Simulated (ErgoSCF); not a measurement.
# UHF/def2-SVP run of CS (carbon monosulfide)

Aim: the vertical electron affinity of CS (carbon monosulfide) at UHF/def2-SVP, from 2 runs. 

Program for the calculation: ErgoSCF 3.8.

5 further runs of the same task are left out: 4 that didn't finish, 1 set aside as unsound or not needed.

**The experiment to reproduce.**

From NIST CCCBDB, for the gas: dipole moment 1.98 D.

How close the calculation comes is told below.

## Step 1: The structure to begin with

CS: 2 atoms, total charge 0, spin state singlet. As SMILES, `[C-]#[S+]`. Geometry: the measured bond length.

Bond lengths: C1–S2 1.535 Å.

## Step 2: A single-point energy at UHF/def2-SVP

The input, input.xyz:

```xyz
2

C      0.000000     0.000000     0.000000
S      0.000000     0.000000     1.534941
```

The input, run.inp:

```
set_nthreads(1)
molecule "input.xyz"
charge = 0
tmpdir = "."
scf.max_number_of_iterations = 100
basis = "def2-SVP"
scf.output_mulliken_pop = 1
scf.force_unrestricted = 1
scf.starting_guess_disturbance = 0.1
run "HF"
```

The basis set def2-SVP is read from a file made from the Basis Set Exchange's data (not shown).

Command:

```sh
$ ergo run.inp
```

Log:

```text
[...]
INSC SCF_general constructor, number of basis functions: 32
[...]
INSC Energy   1 =       -217.59941240579
[...]
INDE PURIFICATION CONVERGED after 40 iterations
[...]
INDE PURIFICATION CONVERGED after 41 iterations
[...]
INDE PURIFICATION CONVERGED after 27 iterations
[...]
INDE E(LUMO) - E(HOMO) <=          0.57760601306 =         15.71746039453 eV
[...]
INSC Energy  24 =       -435.16393224872  ( diff     -0.000000000001876 )
[...]
RESC CONVERGED after  24 iterations.
RESC FINAL ENERGY:       -435.16393224872
RESC FINAL <S2> =          0.00000000000
[...]
INSC SCF: dipole_moment_x [atomic units] =       0.00000000
INSC SCF: dipole_moment_y [atomic units] =       0.00000000
INSC SCF: dipole_moment_z [atomic units] =       0.58749945
[...]
```

Run time: 4.8 s. Hardware: 1 thread of Arm Neoverse V1, shared host; peak memory 0.26 GiB.

## Step 3: The doublet anion, same level

The input, mol.xyz:

```xyz
2
CS
C      0.000000     0.000000     0.000000
S      0.000000     0.000000     1.534941
```

The input, input.ego:

```
set_nthreads("env")
molecule "mol.xyz"
scf.max_number_of_iterations = 100
spin_polarization = 1
basis = "def2-SVP"
tmpdir = "."
scf.starting_guess_disturbance = 0.1
charge = -1
scf.output_mulliken_pop = 1
run "HF"
```

The basis set def2-SVP is read from a file made from the Basis Set Exchange's data (not shown).

Command:

```sh
$ ergo < input.ego
```

Log:

```text
[...]
INSC SCF_general constructor, number of basis functions: 32
[...]
INSC Energy   1 =       -224.27959495879
[...]
INDE PURIFICATION CONVERGED after 40 iterations
[...]
INDE PURIFICATION CONVERGED after 43 iterations
[...]
INDE PURIFICATION CONVERGED after 28 iterations
[...]
INDE E(LUMO) - E(HOMO) <=          0.57847610070 =         15.74113668540 eV
[...]
INSC Energy  21 =       -435.13269394402  ( diff     -0.000000000000341 )
[...]
RESC CONVERGED after  21 iterations.
RESC FINAL ENERGY:       -435.13269394402
RESC FINAL <S2> =          0.76738627615
[...]
INSC SCF: dipole_moment_x [atomic units] =       0.00000000
INSC SCF: dipole_moment_y [atomic units] =       0.00000000
INSC SCF: dipole_moment_z [atomic units] =      -0.97454178
[...]
```

It took 4.2 s on 1 thread of Arm Neoverse V1, shared host; peak memory 0.26 GiB.

## Step 4: What came out

At UHF/def2-SVP:

```
                                         quantity          value
                         singlet CS: total energy  -435.16393 Eh
                        singlet CS: dipole moment         1.49 D
                      doublet anion: total energy  -435.13269 Eh
                              doublet anion: ⟨S²⟩          0.767
vertical electron affinity (to the doublet anion)      -0.850 eV
```

The anion lies 0.85 eV (82.0 kJ/mol) above the neutral: the electron isn't bound at this level, and such a value depends on the basis. Without diffuse functions anions come out too high. Hartree–Fock misses the correlation that binds many anions. Experiment gives 1.98 D for the dipole moment (NIST CCCBDB), so the computed value is 0.49 D (25 %) too low.
